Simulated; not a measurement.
Question: Bi2Se3 in space group R-3m (No. 166; Bi on 6c, Se on 3a, Se on 6c) is relaxed with r²SCAN+D4 (plane waves, PAW). What lattice parameters of the conventional cell result?

Answer: a = 4.149 Å, c = 29.471 Å.

Question: Give the free coordinates with the occupied sites.

Answer: In one choice of origin and axes:

```
atom  site  symmetry       x       y       z
----  ----  --------  ------  ------  ------
Bi      6c        3m  0.0000  0.0000  0.3990
Se      3a       -3m  0.0000  0.0000  0.0000
Se      6c        3m  0.0000  0.0000  0.2151
```

Question: Is it a metal or does it have a gap at this level?

Answer: A gap of 0.68 eV, direct.

Measured, for comparison: gap (eV) 0.30 [temperature not stated; as given in Sudong Park, Byungki Ryu, Journal of the Korean Physical Society (2016), arXiv:1610.06451] against 0.68; a (Å) 4.143 [temperature not stated; as given in Xin Luo, Michael B. Sullivan, Su Ying Quek, Physical Review B (2012), arXiv:1308.1523] against 4.149; c (Å) 28.636 [temperature not stated; as given in Xin Luo, Michael B. Sullivan, Su Ying Quek, Physical Review B (2012), arXiv:1308.1523] against 29.471. The calculation is for a static lattice.

Symmetry was held in the r²SCAN+D4 relaxation. Spin–orbit coupling, which is strong in Bi2Se3 and inverts its band edges, is left out.

Potentials: the earlier of the program's two PAW sets. The files were generated under PBE; for other functionals the program regenerates the frozen cores, and for LDA and PBEsol the local potential too.
